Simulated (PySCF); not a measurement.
# Vinyl ether (C₄H₆O): NMR shifts

Wanted: the NMR shifts of Vinyl ether (C₄H₆O) (`C=COC=C`), by calculation.

Programs: PySCF 2.14.0, with density-fitted response routines of our own. Each step states its level of theory. These are calculated values for one molecule in the gas phase, unless marked as measured. Atoms are numbered from 0 throughout.

### Step 1. Starting geometry

11 atoms, charge 0, multiplicity 1; geometry from: GFN2-xTB.

Bonds of the start (Å): C0–C1 1.32, C1–O2 1.36, O2–C3 1.36, C3–C4 1.32, C0–H5 1.07, C0–H6 1.07, C1–H7 1.09, C3–H8 1.09, C4–H9 1.07, C4–H10 1.07.

### Step 2. Shielding tensors: PBE0/pcSseg-1

The job: settings as JSON, then the geometry in Å.

```
{"job": {"kind": "nmr", "xc": "PBE0", "basis": "pcSseg-1"}, "charge": 0, "multiplicity": 1}
C     -2.350996    -0.218989     0.057789
C     -1.069233    -0.464862     0.276678
O     -0.089145     0.323607    -0.227575
C      1.200399     0.005650     0.042438
C      2.209766     0.725972    -0.419482
H     -3.109144    -0.857167     0.468563
H     -2.664308     0.621809    -0.533666
H     -0.736544    -1.311460     0.872009
H      1.352022    -0.876033     0.660125
H      3.223924     0.461678    -0.191254
H      2.038682     1.592465    -1.031590
```

Method: GIAO PBE0/pcSseg-1 NMR shielding, non-relativistic, gas phase.

Predict these results of the whole session: 13C shifts against TMS (PBE0/pcSseg-1, means over atoms taken as alike); 1H shifts against TMS (PBE0/pcSseg-1, means over atoms taken as alike); 17O shifts against H2O (PBE0/pcSseg-1).

As calculated:

| quantity | value |
| --- | --- |
| 13C shifts against TMS (PBE0/pcSseg-1, means over atoms taken as alike) | 157.8, 96.4 ppm |
| 1H shifts against TMS (PBE0/pcSseg-1, means over atoms taken as alike) | 6.52, 4.84, 4.39 ppm |
| 17O shifts against H2O (PBE0/pcSseg-1) | 202.5 ppm |
| measured, and computed on the same scale | H7 δ 6.49, 6.52 ppm |

What this shows: C1, C3 (mean) (alkene carbon bearing oxygen) lies farthest downfield among carbon, at 157.8 ppm; an sp2 carbon further deshielded by the attached heteroatom. H7, H8 (mean) (hydrogen on an alkene carbon bearing oxygen) lies farthest downfield among hydrogen, at 6.52 ppm; a vinylic proton, deshielded by the sp2 carbon and the C=C anisotropy. At PBE0/pcSseg-1: The widest tensor belongs to O2: span 189 ppm, with a paramagnetic part of -265 ppm. The one measured 1H shift is missed by +0.03 ppm (computed less measured, unscaled). Vibration, temperature and solvent are missing from the calculation, and it holds one conformer, so part of the miss against the measured shifts is not the functional's.

**Sources of the measured values.**

From Pretsch, Buehlmann, Badertscher, Structure Determination of Organic Compounds, 4th ed. (2009), for a solution: 1H shift of H7, H8 against TMS 6.49 ppm.

Run time: the PBE0/pcSseg-1 NMR shielding run behind this (11 atoms in its input) took 7.3 s of wall time on one thread (processor not recorded).
